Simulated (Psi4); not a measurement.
# HF/3-21G run of CH3F (SMILES CF)

What is the vertical singlet–triplet gap of CH3F at HF/3-21G? 

Program for the calculation: Psi4 1.11.

4 further runs of the same task are left out: 3 that didn't finish, 1 set aside as unsound or not needed.

**Experimental background.**

NIST CCCBDB quotes, for the gas: dipole moment 1.85 D.

How close the calculation comes is told below.

## (1) The molecule

CH3F: 5 atoms, total charge 0, spin state singlet. SMILES: `CF`. The shape is that of a PBE0-D4/def2-TZVP optimisation.

Bond lengths: C1–F2 1.376 Å, C1–H3 1.092 Å, C1–H4 1.092 Å, C1–H5 1.092 Å. Angles: F2–C1–H3 109.1°, F2–C1–H4 109.1°, F2–C1–H5 109.1°, H3–C1–H4 109.9°, H3–C1–H5 109.9°, H4–C1–H5 109.9°.

## (2) Energy and gradient at HF/3-21G

ch3f.inp reads:

```
memory 1600 mb

molecule geom {
  C     -0.050700     0.032900     0.007800
  F      1.094100    -0.710500    -0.168600
  H     -0.918700    -0.626900    -0.058000
  H     -0.104800     0.796000    -0.772000
  H     -0.019800     0.508500     0.990700
  units angstrom
  symmetry c1
  no_reorient
  no_com
}

set globals {
  reference rhf
  puream true
  e_convergence 1e-09
  d_convergence 1e-08
  scf_type pk
}

e_tot, wfn = gradient('scf/3-21G', return_wfn=True)
oeprop(wfn, 'DIPOLE', 'MULLIKEN_CHARGES', 'MAYER_INDICES', title='SCF')
print_variables()
```

On the command line:

```console
psi4 -n 1 ch3f.inp ch3f.out
```

ch3f.out:

```text
[...]
  Running in c1 symmetry.
[...]
  Nuclear repulsion =   37.451250055602642
[...]
  Multiplicity = 1
[...]
  Nalpha       = 9
  Nbeta        = 9
[...]
    Number of basis functions: 24
[...]
   @RHF iter   1:  -138.25905925643769   -5.92085e-01   8.80731e-03 ADIIS/DIIS
[...]
   @RHF iter  10:  -138.28092438657691    8.52651e-14   1.12100e-09 DIIS
[...]
    Orbital Energies [Eh]
    ---------------------
    Doubly Occupied:
       1A    -26.123185     2A    -11.248184     3A     -1.561798
       4A     -0.947775     5A     -0.679666     6A     -0.679649
       7A     -0.642988     8A     -0.512432     9A     -0.512411
[...]
  @RHF Final Energy:  -138.28092438657691
   => Energetics <=
    Nuclear Repulsion Energy =             37.4512500556026424
    One-Electron Energy =                -265.6481737715466807
    Two-Electron Energy =                  89.9159993293670965
    Total Energy =                       -138.2809243865769417
[...]
  -Total Gradient:
     Atom            X                  Y                   Z
    ------   -----------------  -----------------  -----------------
       1        0.019572036011    -0.012784272464    -0.003005626305
       2       -0.019669620587     0.012772487209     0.003034995844
       3       -0.004943677098    -0.007454408105    -0.000982037504
       4        0.002143086733     0.005000933942    -0.007248740267
       5        0.002898174941     0.002465259418     0.008201408232
[...]
 Multipole Moments:
 ------------------------------------------------------------------------------------
     Multipole            Electronic (a.u.)      Nuclear  (a.u.)        Total (a.u.)
 ------------------------------------------------------------------------------------
 L = 1.  Multiply by 2.5417464519 to convert [e a0] to [Debye]
 Dipole X            :        -16.7910221           16.0615382           -0.7294839
 Dipole Y            :         10.9040205          -10.4303433            0.4736771
 Dipole Z            :          2.5877601           -2.4753523            0.1124078
 Magnitude           :                                                    0.8770133
[...]
  Mulliken Charges: (a.u.)
   Center  Symbol    Alpha    Beta     Spin     Total
       1     C     3.07767  3.07767  0.00000 -0.15535
       2     F     4.70659  4.70659  0.00000 -0.41319
       3     H     0.40523  0.40523  0.00000  0.18953
       4     H     0.40525  0.40525  0.00000  0.18949
       5     H     0.40524  0.40524  0.00000  0.18951
   Total alpha =  9.00000, Total beta =  9.00000, Total charge = -0.00000
  Mayer Bond Indices:
[...]
```

It took 2.3 s on 1 thread of AMD EPYC 7R43 (Zen 3), shared host; peak memory 0.18 GiB.

## (3) The triplet at the same level

ch3f.json reads:

```json
{
 "schema_name": "qcschema_input",
 "schema_version": 1,
 "molecule": {
  "schema_name": "qcschema_molecule",
  "schema_version": 2,
  "symbols": ["C", "F", "H", "H", "H"],
  "geometry": [-0.09580911, 0.06217199, 0.01473986, 2.06754935, -1.34265041, -0.31860782, -1.73609139, -1.18466931, -0.10960412, -0.1980433, 1.504222, -1.45886857, -0.03741658, 0.96092573, 1.87215167],
  "molecular_charge": 0,
  "molecular_multiplicity": 3,
  "fix_symmetry": "c1"
 },
 "driver": "gradient",
 "model": {
  "method": "hf",
  "basis": "3-21G"
 },
 "keywords": {
  "reference": "uhf",
  "puream": true,
  "e_convergence": 1e-09,
  "d_convergence": 1e-08,
  "scf_type": "pk",
  "maxiter": 200,
  "scf_properties": ["LOWDIN_CHARGES", "WIBERG_LOWDIN_INDICES", "MULLIKEN_CHARGES"]
 }
}
```

On the command line:

```console
psi4 --qcschema ch3f.json -n 1 --memory 1600MB
```

stdout, shortened:

```text
[...]
  Running in c1 symmetry.
[...]
  Nuclear repulsion =   37.451250130287569
[...]
  Multiplicity = 3
[...]
  Nalpha       = 10
  Nbeta        = 8
[...]
    Number of basis functions: 24
[...]
   @UHF iter   1:  -137.83736107251539   -1.70387e-01   7.90874e-03 DIIS/ADIIS
[...]
   @UHF iter  95:  -137.90670837507926   -2.27374e-13   7.68703e-09 DIIS
[...]
   @S^2 Observed:                2.008231302E+00
[...]
  @UHF Final Energy:  -137.90670837507926
   => Energetics <=
    Nuclear Repulsion Energy =             37.4512501302875691
    One-Electron Energy =                -264.4054839041898504
    Two-Electron Energy =                  89.0475253988230122
    Total Energy =                       -137.9067083750792619
  UHF NO Occupations:
  HONO-2 :    8  A 1.9981651
  HONO-1 :    9  A 1.0000000
[...]
 Multipole Moments:
 ------------------------------------------------------------------------------------
     Multipole            Electronic (a.u.)      Nuclear  (a.u.)        Total (a.u.)
 ------------------------------------------------------------------------------------
 L = 1.  Multiply by 2.5417464519 to convert [e a0] to [Debye]
 Dipole X            :          3.3598671           -3.0609235            0.2989436
 Dipole Y            :         -2.1066653            1.9878344           -0.1188309
 Dipole Z            :         -0.5768852            0.4716312           -0.1052540
 Magnitude           :                                                    0.3384767
[...]
  Mulliken Charges: (a.u.)
   Center  Symbol    Alpha    Beta     Spin     Total
       1     C     3.96193  2.86204  1.09989 -0.82398
       2     F     4.91698  3.91481  1.00217  0.16821
       3     H     0.36308  0.43703 -0.07395  0.19989
[...]
  -Total Gradient:
     Atom            X                  Y                   Z
    ------   -----------------  -----------------  -----------------
       1        0.374750234370    -0.225393346709    -0.072103793302
       2       -0.345444243502     0.218917263451     0.057508817809
       3       -0.011910032606    -0.003777398291     0.004942214327
       4       -0.009840301607     0.007684937418    -0.001441645548
       5       -0.007555656655     0.002568544131     0.011094406714
[...]
```

The result, in JSON:

```text
{
 "driver": "gradient",
 "model": {
  "method": "hf",
  "basis": "3-21G"
 },
 "success": true,
 "return_result": [0.3747502343703032, -0.22539334670940975, -0.07210379330166002, -0.34544424350235636, 0.21891726345099208, 0.057508817808546116, -0.011910032605906062, -0.0037773982911537274, 0.004942214327477911, -0.009840301607172142, 0.007684937418418886, -0.0014416455484721757, -0.007555656655119709, 0.002568544131293482, 0.011094406714067917],
 "properties": {
  "calcinfo_nbasis": 24,
  "calcinfo_nmo": 24,
  "calcinfo_nalpha": 10,
  "calcinfo_nbeta": 8,
  "calcinfo_natom": 5,
  "nuclear_repulsion_energy": 37.45125013028757,
  "return_energy": -137.90670837507926,
  "return_gradient": [0.3747502343703032, -0.22539334670940975, -0.07210379330166002, -0.34544424350235636, 0.21891726345099208, 0.057508817808546116, -0.011910032605906062, -0.0037773982911537274, 0.004942214327477911, -0.009840301607172142, 0.007684937418418886, -0.0014416455484721757, -0.007555656655119709, 0.002568544131293482, 0.011094406714067917],
  "scf_one_electron_energy": -264.40548390418985,
  "scf_two_electron_energy": 89.04752539882301,
  "scf_dipole_moment": [0.29894359267755943, -0.1188308657763335, -0.10525404435824459],
  "scf_total_energy": -137.90670837507926,
  "scf_total_gradient": [0.3747502343703032, -0.22539334670940975, -0.07210379330166002, -0.34544424350235636, 0.21891726345099208, 0.057508817808546116, -0.011910032605906062, -0.0037773982911537274, 0.004942214327477911, -0.009840301607172142, 0.007684937418418886, -0.0014416455484721757, -0.007555656655119709, 0.002568544131293482, 0.011094406714067917],
  "scf_iterations": 95
 }
}
```

Wall time 3.3 s (1 thread of AMD EPYC 7R43 (Zen 3), shared host); peak memory 0.18 GiB.

## (4) Summary of results

Level: HF/3-21G.

```
                                        quantity          value
                           singlet: total energy  -138.28092 Eh
                          singlet: dipole moment         2.23 D
                            singlet: HOMO energy      -13.94 eV
                            singlet: LUMO energy        7.51 eV
                          singlet: HOMO–LUMO gap       21.45 eV
               singlet: largest force on an atom     1.216 eV/Å
                           triplet: total energy  -137.90671 Eh
                          triplet: dipole moment         0.86 D
     triplet: HOMO energy (highest over α and β)       -3.04 eV
      triplet: LUMO energy (lowest over α and β)        0.64 eV
                                   triplet: ⟨S²⟩          2.008
               triplet: largest force on an atom    22.791 eV/Å
vertical energy of the triplet above the singlet      10.183 eV
```

What this shows: At this shape the triplet lies 10.18 eV (983 kJ/mol) above the singlet. The largest force (singlet) is 1.22 eV/Å: the shape isn't a stationary point for this species at this level. At HF/3-21G: The measured dipole moment is 1.85 D (NIST CCCBDB); the computed value is 0.38 D (20 %) too high. Mulliken charges (triplet) run from -0.82 on C1 to +0.25 on H4.
